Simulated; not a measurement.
# CH2 (triplet): correlated methods under varied settings at a displaced geometry (v2)

What do other methods and options give for CH2 (triplet) at this geometry, and how long do they take?

Program: an electronic-structure code, Gaussian basis. Level of theory: the settings change from run to run. These are calculated values, not measurements.

25 further runs of the same task are left out: 6 that didn't finish, 19 set aside as unsound or not needed. Runs told in other sessions of the task aren't counted.

## 1. The geometry

The geometry is a PBE0/def2-TZVP stationary point (not a proven minimum) with its atoms shifted at random (size 0.100 Å).

3 atoms, charge 0, spin multiplicity 3.

Atoms are counted from 1 here; the program's logs count them from 0.

Bond lengths: C1–H2 1.084 Å, C1–H3 1.077 Å. Angles: H2–C1–H3 133.6°.

## 2. BCCD(T) on UHF/cc-pVDZ

File in.yaml:

```yaml
crystal:
  periodic: [false, false, false]
  atoms:
    - {symbol: C, position_ang: [0.018190, -0.058440, -0.001078]}
    - {symbol: H, position_ang: [-0.146685, 0.364402, -0.985646]}
    - {symbol: H, position_ang: [-0.070064, 0.331978, 0.998496]}
basis:
  gaussian: {orbitals: cc-pVDZ}
magnetization: {spin_polarized: true, initial_magnetization: 2}
correlation: {method: bccd_t, electrons: valence, diis_vectors: 1}
scf: {lower_state_search: off}
```

On the command line:

```bash
$ dft run in.yaml --threads 1 --pin off --events-out ev --progress --plain --max-ram 2393MiB
```

The log of the run, cut to the lines that bear on the results:

```text
Functional definition: HF
  name "HF"
  cite "Fock, Z. Phys. 61, 126 (1930) doi:10.1007/BF01340294"
  parent pbe
[...]
218 factors; integrals over basis functions are off by at most 1.4e-3 eV
[...]
mean field -1059.25090067 eV, -38.9267526137 hartree, gradient 1.2e-6 eV, S^2 2.015830; 0 other end points of the search recorded, 0 dependent functions left out
1 core orbitals not correlated: weight in the atoms' cores, before any rotation towards them, 1.000 or more for the frozen orbitals, at most 0.000 for the correlated occupied ones
reference -1059.25090067 eV, -38.9267526137 hartree; 4, 2 occupied and 19, 21 virtual orbitals, 218 factors
second order -2.52640592 eV of doubles, -0.00000000 eV of singles
cycle   1  -2.93997705 eV  change   -4.1e-1 eV  update   3.7e-2
[...]
cycle  12  -3.07354343 eV  change    3.2e-6 eV  update   5.2e-6
perturbative correction -0.04822417 eV, -0.0017722054 hartree
Total energy: -1062.37266827 eV, -39.0414754570 hartree
Checks for a lower state left out: stability, starts, cluster_reference, orbital_swaps, neighbouring_geometries, increment
```

Wall time 0.36 s (1 thread of Arm Neoverse V1, shared host).

From the report: ⟨S²⟩ of the determinant 2.016 (pure triplet: 2.00); correlation -3.1218 eV; largest double amplitude 0.04.

## 3. MRCISD+Q(relaxed)(4,4)/cc-pVDZ

File in.yaml:

```yaml
crystal:
  periodic: [false, false, false]
  atoms:
    - {symbol: C, position_ang: [0.018190, -0.058440, -0.001078]}
    - {symbol: H, position_ang: [-0.146685, 0.364402, -0.985646]}
    - {symbol: H, position_ang: [-0.070064, 0.331978, 0.998496]}
basis:
  gaussian: {orbitals: cc-pVDZ}
magnetization: {spin_polarized: false, initial_magnetization: 2}
correlation: {method: fic_mrcisd_q_relaxed, electrons: all, active_space: {window: {electrons: 4, orbitals: 4}, states: [{multiplicity: 3, weights: [0.5, 1]}], root: 1}}
```

Launched as before.

The log of the run, cut to the lines that bear on the results:

```text
Functional definition: HF
  name "HF"
  cite "Fock, Z. Phys. 61, 126 (1930) doi:10.1007/BF01340294"
  parent pbe
[...]
406 factors; integrals over basis functions are off by at most 1.9e-7 eV
[...]
mean field -1059.10675976 eV, -38.9214555327 hartree, gradient 2.2e-6 eV, S^2 2.000000; 0 other end points of the search recorded, 0 dependent functions left out
reference -1059.10675976 eV, -38.9214555327 hartree; 5, 3 occupied and 19, 21 virtual orbitals, 406 factors
state -1059.04722891 eV, -38.9192678143 hartree
state -1051.86268266 eV, -38.6552406096 hartree
contracted CI cycle   1: correlation -0.00000000 eV, -0.0000000000 hartree, residual 1.60e1 eV
contracted CI cycle   2: correlation -3.13066119 eV, -0.1150496768 hartree, residual 2.64e0 eV
contracted CI cycle   3: correlation -3.23523905 eV, -0.1188928420 hartree, residual 6.55e-1 eV
[...]
contracted CI cycle   3: correlation -2.97938782 eV, -0.1094904828 hartree, residual 5.01e-1 eV
contracted CI cycle   4: correlation -2.98394162 eV, -0.1096578318 hartree, residual 1.90e-1 eV
contracted CI cycle   5: correlation -2.98478522 eV, -0.1096888335 hartree, residual 8.70e-2 eV
contracted CI cycle   6: correlation -2.98493914 eV, -0.1096944902 hartree, residual 3.48e-2 eV
contracted CI cycle   7: correlation -2.98495944 eV, -0.1096952360 hartree, residual 1.13e-2 eV
contracted CI cycle   8: correlation -2.98496207 eV, -0.1096953329 hartree, residual 4.18e-3 eV
contracted CI cycle   9: correlation -2.98496253 eV, -0.1096953498 hartree, residual 2.51e-3 eV
contracted CI cycle  10: correlation -2.98496279 eV, -0.1096953594 hartree, residual 2.25e-3 eV
contracted CI cycle  11: correlation -2.98496292 eV, -0.1096953639 hartree, residual 9.80e-4 eV
state -1051.86268266 eV, -38.6552406096 hartree; corrected -1054.99856023 eV, -38.7704819847 hartree
Total energy: -1054.99856023 eV, -38.7704819847 hartree
```

Wall time 0.6 s (1 thread of Arm Neoverse V1, shared host).

From the report: 18 determinants; active occupations (of the averaged states) 1.98, 1.00, 0.66, 0.36.

## 4. NEVPT2(4,5)/6-31G*

File in.yaml:

```yaml
crystal:
  periodic: [false, false, false]
  atoms:
    - {symbol: C, position_ang: [0.018190, -0.058440, -0.001078]}
    - {symbol: H, position_ang: [-0.146685, 0.364402, -0.985646]}
    - {symbol: H, position_ang: [-0.070064, 0.331978, 0.998496]}
basis:
  gaussian: {orbitals: "6-31G*"}
magnetization: {spin_polarized: false, initial_magnetization: 2}
correlation: {method: sc_nevpt2, electrons: all, active_space: {window: {electrons: 4, orbitals: 5}}}
scf: {lower_state_search: light}
```

Same command.

The log of the run:

```text
Functional definition: HF
  name "HF"
  cite "Fock, Z. Phys. 61, 126 (1930) doi:10.1007/BF01340294"
  parent pbe
  exchange = exact_x
  correlation = 0
207 factors; integrals over basis functions are off by at most 7.7e-4 eV
mean field evaluation 1: about -1058.3606 eV, gradient 9.9e0 eV
mean field evaluation 2: about -1058.3610 eV, gradient 9.9e0 eV
mean field evaluation 4: about -1058.9522 eV, gradient 5.1e-1 eV
mean field evaluation 8: about -1058.9558 eV, gradient 6.2e-4 eV
mean field -1058.95575947 eV, -38.9159063746 hartree, gradient 4.0e-6 eV, S^2 2.000000; 0 other end points of the search recorded, 0 dependent functions left out
reference -1058.95575947 eV, -38.9159063746 hartree; 5, 3 occupied and 14, 16 virtual orbitals, 207 factors
state -1059.58755281 eV, -38.9391243515 hartree
state -1059.58755281 eV, -38.9391243515 hartree; corrected -1061.52978388 eV, -39.0105000270 hartree
Total energy: -1061.52978388 eV, -39.0105000270 hartree
```

It took 0.24 s on 1 thread of Arm Neoverse V1, shared host.

From the report: 48 determinants; active occupations 1.98, 1.00, 1.00, 0.02, 0.00.

## 5. CASSCF(4,8)/6-31G

File in.yaml:

```yaml
crystal:
  periodic: [false, false, false]
  atoms:
    - {symbol: C, position_ang: [0.018190, -0.058440, -0.001078]}
    - {symbol: H, position_ang: [-0.146685, 0.364402, -0.985646]}
    - {symbol: H, position_ang: [-0.070064, 0.331978, 0.998496]}
basis:
  gaussian: {orbitals: 6-31G}
magnetization: {spin_polarized: false, initial_magnetization: 2}
correlation: {active_space: {window: {electrons: 4, orbitals: 8}}}
scf: {lower_state_search: off}
```

Same command.

The log of the run:

```text
Functional definition: HF
  name "HF"
  cite "Fock, Z. Phys. 61, 126 (1930) doi:10.1007/BF01340294"
  parent pbe
  exchange = exact_x
  correlation = 0
these checks for a lower state are left out or cut short: stability, starts, cluster_reference, orbital_swaps, neighbouring_geometries, increment
191 factors; integrals over basis functions are off by at most 2.9e-4 eV
mean field evaluation 1: about -1058.1410 eV, gradient 9.4e0 eV
mean field evaluation 2: about -1058.1399 eV, gradient 9.4e0 eV
mean field evaluation 4: about -1058.7065 eV, gradient 4.3e-1 eV
mean field evaluation 8: about -1058.7085 eV, gradient 3.4e-6 eV
mean field -1058.70846557 eV, -38.9068184915 hartree, gradient 2.2e-6 eV, S^2 2.000000; 0 other end points of the search recorded, 0 dependent functions left out
reference -1058.70846557 eV, -38.9068184915 hartree; 5, 3 occupied and 8, 10 virtual orbitals, 191 factors
state -1059.68336863 eV, -38.9426455181 hartree
Total energy: -1059.68336863 eV, -38.9426455181 hartree
Checks for a lower state left out: stability, starts, cluster_reference, orbital_swaps, neighbouring_geometries, increment
```

Wall time 0.3 s (1 thread of Arm Neoverse V1, shared host).

From the report: 784 determinants; active occupations 1.97, 1.00, 1.00, 0.02, 0.00, 0.00, 0.00, 0.00.

## 6. CASCI(4,6)/6-31++G**

File in.yaml:

```yaml
crystal:
  periodic: [false, false, false]
  atoms:
    - {symbol: C, position_ang: [0.018190, -0.058440, -0.001078]}
    - {symbol: H, position_ang: [-0.146685, 0.364402, -0.985646]}
    - {symbol: H, position_ang: [-0.070064, 0.331978, 0.998496]}
basis:
  gaussian: {orbitals: "6-31++G**"}
magnetization: {spin_polarized: false, initial_magnetization: 2}
hamiltonian: {pseudopotentials: {relativity: scalar}}
correlation: {active_space: {window: {electrons: 4, orbitals: 6}, fixed_orbitals: true}}
```

The command is unchanged.

The log of the run:

```text
Functional definition: HF
  name "HF"
  cite "Fock, Z. Phys. 61, 126 (1930) doi:10.1007/BF01340294"
  parent pbe
  exchange = exact_x
  correlation = 0
285 factors; integrals over basis functions are off by at most 6.8e-4 eV
mean field evaluation 1: about -1058.8541 eV, gradient 1.1e1 eV
mean field evaluation 2: about -1058.8546 eV, gradient 1.1e1 eV
mean field evaluation 4: about -1059.5144 eV, gradient 6.9e-1 eV
mean field evaluation 8: about -1059.5220 eV, gradient 4.7e-4 eV
mean field -1059.52199023 eV, -38.9367149710 hartree, gradient 2.6e-6 eV, S^2 2.000000; 0 other end points of the search recorded, 0 dependent functions left out
reference -1059.52199023 eV, -38.9367149710 hartree; 5, 3 occupied and 26, 28 virtual orbitals, 285 factors
state -1059.52539414 eV, -38.9368400626 hartree
Total energy: -1059.52539414 eV, -38.9368400626 hartree
Relativity: scalar
```

Wall time 0.09 s (1 thread of Arm Neoverse V1, shared host).

From the report: 100 determinants; active occupations 2.00, 1.00, 1.00, 0.00, 0.00, 0.00.

## 7. MRCISD+Q(4,8)/cc-pVDZ

File in.yaml:

```yaml
crystal:
  periodic: [false, false, false]
  atoms:
    - {symbol: C, position_ang: [0.018190, -0.058440, -0.001078]}
    - {symbol: H, position_ang: [-0.146685, 0.364402, -0.985646]}
    - {symbol: H, position_ang: [-0.070064, 0.331978, 0.998496]}
basis:
  gaussian: {orbitals: cc-pVDZ}
magnetization: {spin_polarized: false, initial_magnetization: 2}
correlation: {method: fic_mrcisd_q, electrons: valence, active_space: {window: {electrons: 4, orbitals: 8}, states: [{multiplicity: 3, weights: [0.5, 0.5]}], root: 1}}
accuracy: high
```

Same command.

The log of the run, cut to the lines that bear on the results:

```text
Functional definition: HF
  name "HF"
  cite "Fock, Z. Phys. 61, 126 (1930) doi:10.1007/BF01340294"
  parent pbe
[...]
459 factors; integrals over basis functions are off by at most 2.7e-9 eV
[...]
mean field -1059.10675977 eV, -38.9214555332 hartree, gradient 1.3e-8 eV, S^2 2.000000; 0 other end points of the search recorded, 0 dependent functions left out
reference -1059.10675977 eV, -38.9214555332 hartree; 5, 3 occupied and 19, 21 virtual orbitals, 459 factors
state -1060.02601623 eV, -38.9552375852 hartree
state -1052.62037785 eV, -38.6830853941 hartree
contracted CI cycle   1: correlation 0.00000000 eV, 0.0000000000 hartree, residual 1.29e1 eV
contracted CI cycle   2: correlation -2.18136713 eV, -0.0801637635 hartree, residual 2.48e0 eV
contracted CI cycle   3: correlation -2.26997750 eV, -0.0834201343 hartree, residual 6.79e-1 eV
[...]
contracted CI cycle   8: correlation -2.20613417 eV, -0.0810739352 hartree, residual 1.05e-2 eV
contracted CI cycle   9: correlation -2.20613648 eV, -0.0810740204 hartree, residual 4.81e-3 eV
contracted CI cycle  10: correlation -2.20613696 eV, -0.0810740378 hartree, residual 2.01e-3 eV
contracted CI cycle  11: correlation -2.20613703 eV, -0.0810740404 hartree, residual 6.82e-4 eV
contracted CI cycle  12: correlation -2.20613703 eV, -0.0810740406 hartree, residual 2.15e-4 eV
contracted CI cycle  13: correlation -2.20613704 eV, -0.0810740407 hartree, residual 6.76e-5 eV
contracted CI cycle  14: correlation -2.20613704 eV, -0.0810740407 hartree, residual 2.16e-5 eV
contracted CI cycle  15: correlation -2.20613704 eV, -0.0810740407 hartree, residual 6.83e-6 eV
contracted CI cycle  16: correlation -2.20613704 eV, -0.0810740407 hartree, residual 2.02e-6 eV
state -1052.62037785 eV, -38.6830853941 hartree; corrected -1054.91887886 eV, -38.7675537484 hartree
Total energy: -1054.91887886 eV, -38.7675537484 hartree
```

It took 3.2 s on 1 thread of Arm Neoverse V1, shared host.


## 8. NEVPT2(4,8)/cc-pVDZ

File in.yaml:

```yaml
crystal:
  periodic: [false, false, false]
  atoms:
    - {symbol: C, position_ang: [0.018190, -0.058440, -0.001078]}
    - {symbol: H, position_ang: [-0.146685, 0.364402, -0.985646]}
    - {symbol: H, position_ang: [-0.070064, 0.331978, 0.998496]}
basis:
  gaussian: {orbitals: cc-pVDZ}
magnetization: {spin_polarized: false, initial_magnetization: 2}
correlation: {method: sc_nevpt2, electrons: outside_noble_gas, active_space: {window: {electrons: 4, orbitals: 8}}}
output: {forces: true}
```

The command is unchanged.

The log of the run, cut to the lines that bear on the results:

```text
Functional definition: HF
  name "HF"
  cite "Fock, Z. Phys. 61, 126 (1930) doi:10.1007/BF01340294"
  parent pbe
[...]
218 factors; integrals over basis functions are off by at most 1.4e-3 eV
[...]
mean field -1059.10675185 eV, -38.9214552421 hartree, gradient 2.2e-6 eV, S^2 2.000000; 0 other end points of the search recorded, 0 dependent functions left out
reference -1059.10675185 eV, -38.9214552421 hartree; 5, 3 occupied and 19, 21 virtual orbitals, 218 factors
state -1060.25687143 eV, -38.9637213572 hartree
state -1060.25687143 eV, -38.9637213572 hartree; corrected -1061.89221488 eV, -39.0238191203 hartree
[...]
Total energy: -1061.89221488 eV, -39.0238191203 hartree
Atom 0 at     0.018190    -0.058440    -0.001078 Å, force     0.128975    -0.396337     0.160187 eV/Å
Atom 1 at    -0.146685     0.364402    -0.985646 Å, force    -0.087373     0.237650    -0.395502 eV/Å
Atom 2 at    -0.070064     0.331978     0.998496 Å, force    -0.041602     0.158687     0.235315 eV/Å
Dipole moment:    -0.036912     0.119040     0.006343 e Å
```

It took 2.7 s on 1 thread of Arm Neoverse V1, shared host.

From the report: 390 determinants; active occupations 1.97, 1.00, 1.00, 0.02, 0.01, 0.00, 0.00, 0.00.

## 9. CCSDT/def2-TZVP

File in.yaml:

```yaml
crystal:
  periodic: [false, false, false]
  atoms:
    - {symbol: C, position_ang: [0.018190, -0.058440, -0.001078]}
    - {symbol: H, position_ang: [-0.146685, 0.364402, -0.985646]}
    - {symbol: H, position_ang: [-0.070064, 0.331978, 0.998496]}
basis:
  gaussian: {orbitals: def2-TZVP}
magnetization: {spin_polarized: false, initial_magnetization: 2}
hamiltonian: {xc: {name: r2SCAN}}
correlation: {method: ccsdt, electrons: outside_noble_gas, diis_vectors: 1}
```

Same command.

The log of the run, cut to the lines that bear on the results:

```text
Functional definition: r2SCAN
  name "r2SCAN"
  cite "Furness, Kaplan, Ning, Perdew & Sun, J. Phys. Chem. Lett. 11, 8208 (2020) doi:10.1021/acs.jpclett.0c02405"
  cite "Furness, Kaplan, Ning, Perdew & Sun, J. Phys. Chem. Lett. 11, 9248 (2020) doi:10.1021/acs.jpclett.0c03077"
  parent r2scan
[...]
549 factors; integrals over basis functions are off by at most 2.1e-7 eV
[...]
mean field -1065.09963618 eV, -39.1416896791 hartree, gradient 3.2e-6 eV, S^2 2.000000; 0 other end points of the search recorded, 0 dependent functions left out
1 core orbitals not correlated: weight in the atoms' cores, before any rotation towards them, 1.000 or more for the frozen orbitals, at most 0.000 for the correlated occupied ones
reference -1059.32841691 eV, -38.9296012828 hartree; 4, 2 occupied and 38, 40 virtual orbitals, 549 factors
second order -3.18359954 eV of doubles, -0.13599164 eV of singles
cycle   1  -3.68701273 eV  change   -3.7e-1 eV  update   4.2e-2
[...]
cycle  16  -3.90851950 eV  change   -1.7e-7 eV  update   6.2e-7
Total energy: -1063.23693641 eV, -39.0732367252 hartree
```

It took 4.6 s on 1 thread of Arm Neoverse V1, shared host.

From the report: correlation -3.9085 eV; T1 0.019; largest double amplitude 0.04. The orbitals are Kohn-Sham ones, so correlation energy and T1 don't compare with those on Hartree-Fock orbitals.

## 10. BCCD(T) on ROHF/6-31++G**

File in.yaml:

```yaml
crystal:
  periodic: [false, false, false]
  atoms:
    - {symbol: C, position_ang: [0.018190, -0.058440, -0.001078]}
    - {symbol: H, position_ang: [-0.146685, 0.364402, -0.985646]}
    - {symbol: H, position_ang: [-0.070064, 0.331978, 0.998496]}
basis:
  gaussian: {orbitals: "6-31++G**"}
magnetization: {spin_polarized: false, initial_magnetization: 2}
correlation: {method: bccd_t, electrons: outside_noble_gas}
accuracy: high
scf: {omitted_lower_state_checks: [cluster_reference]}
```

The command is unchanged.

The log of the run, cut to the lines that bear on the results:

```text
Functional definition: HF
  name "HF"
  cite "Fock, Z. Phys. 61, 126 (1930) doi:10.1007/BF01340294"
  parent pbe
[...]
574 factors; integrals over basis functions are off by at most 2.9e-9 eV
[...]
mean field -1059.13759437 eV, -38.9225886837 hartree, gradient 1.5e-8 eV, S^2 2.000000; 0 other end points of the search recorded, 0 dependent functions left out
1 core orbitals not correlated: weight in the atoms' cores, before any rotation towards them, 1.000 or more for the frozen orbitals, at most 0.000 for the correlated occupied ones
reference -1059.13759437 eV, -38.9225886837 hartree; 4, 2 occupied and 26, 28 virtual orbitals, 574 factors
second order -2.64133272 eV of doubles, -0.07572048 eV of singles
cycle   1  -3.11689506 eV  change   -4.0e-1 eV  update   3.8e-2
[...]
cycle  20  -3.22963630 eV  change   2.3e-10 eV  update  5.0e-10
perturbative correction -0.05313306 eV, -0.0019526038 hartree
Total energy: -1062.42036372 eV, -39.0432282325 hartree
Checks for a lower state left out: cluster_reference
```

Wall time 0.88 s (1 thread of Arm Neoverse V1, shared host).

From the report: correlation -3.2828 eV; largest double amplitude 0.03.

## 11. All runs side by side

Where basis and cores are those of an earlier FCI/cc-pVDZ run (-1062.3841 eV), and the records show the same count of frozen orbitals and kind of state, the miss against it is given; a blank cell means that this couldn't be shown.

```
                                                        level         correlated  functions  energy (eV)  from FCI (meV)    time
                                       BCCD(T) on UHF/cc-pVDZ            valence         24   -1062.3727            11.4  0.36 s
MRCISD+Q(relaxed)(4,4)/cc-pVDZ (excited root 1 of an average)                all         24   -1054.9986                   0.6 s
                                           NEVPT2(4,5)/6-31G*                all         19   -1061.5298                  0.24 s
                                            CASSCF(4,8)/6-31G                            13   -1059.6834                   0.3 s
                        CASCI(4,6)/6-31++G** (relativity set)                            31   -1059.5254                  0.09 s
         MRCISD+Q(4,8)/cc-pVDZ (excited root 1 of an average)            valence         24   -1054.9189                   3.2 s
                                          NEVPT2(4,8)/cc-pVDZ  outside noble gas         24   -1061.8922           491.9   2.7 s
                         CCSDT/def2-TZVP (on r2SCAN orbitals)  outside noble gas         43   -1063.2369                   4.6 s
                                    BCCD(T) on ROHF/6-31++G**  outside noble gas         31   -1062.4204                  0.88 s
```

## 12. What came out

| quantity | value |
| --- | --- |
| runs | 9 |
| quickest | CASCI(4,6)/6-31++G** (relativity set), 0.09 s |
| slowest | CCSDT/def2-TZVP (on r2SCAN orbitals), 4.6 s |

**Reading.** Total energies in different bases, with other cores or another treatment of relativity can't be set against each other. CCSDT/def2-TZVP (on r2SCAN orbitals) took 51 times as long as CASCI(4,6)/6-31++G** (relativity set); the jobs differ in more than the method. Among the correlated runs with a miss given, it spans +11 to +492 meV.
